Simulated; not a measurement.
Black phosphorus, treated with r²SCAN+rVV10 (plane waves, PAW).

Run with plane-wave cutoff 560 eV, 10×10×8 k mesh (along the axes of the cell as run), Fermi–Dirac smearing 0.01 eV, scalar-relativistic PAW data made under PBE.

Energies at three volumes about the minimum:

```json
[
 {"V (Å³/atom)": "19.311", "E − E_lowest (meV/atom)": "0.68"},
 {"V (Å³/atom)": "19.705", "E − E_lowest (meV/atom)": "0.00"},
 {"V (Å³/atom)": "20.099", "E − E_lowest (meV/atom)": "0.54"}
]
```

Q: Fit a parabola by hand: where is the minimum, and what is the bulk modulus?

A: Slopes: (0.00 − 0.68)/(19.705 − 19.311) = -1.726 and (0.54 − 0.00)/(20.099 − 19.705) = 1.371 meV/Å³. Curvature E″ = 2 × (1.371 − (-1.726))/(20.099 − 19.311) = 7.860 meV/Å⁶. From the middle of the first interval, the slope vanishes at V0 = 19.5080 − (-1.726)/7.860 = 19.728 Å³/atom. B = V0 E″ = 19.728 × 7.860 meV/Å³ × 0.1602 GPa per meV/Å³ = 24.8 GPa. The full Birch–Murnaghan fit to all volumes gives V0 = 19.717 Å³/atom and B0 = 24.9 GPa.

Shape and atoms are relaxed at each volume.

Measured, for comparison: bulk modulus 29.8 ± 0.7 GPa (room temperature, not corrected to a static lattice, our sources range from 29.8 to 33.3; as tabulated in Muhammad et al. (2024), arXiv:2307.07533); equilibrium volume per atom 18.97 Å³/atom (temperature not stated, not corrected to a static lattice; as tabulated in Appalakondaiah et al. (2012), arXiv:1211.3512). Computed (rounded) less measured: bulk modulus -16 % (against room or unstated temperature, where such soft solids are markedly softer), equilibrium volume per atom +4.0 %.

Note: the bulk modulus comes from volumes at which shape and atoms were relaxed.

The program is a first-principles code.
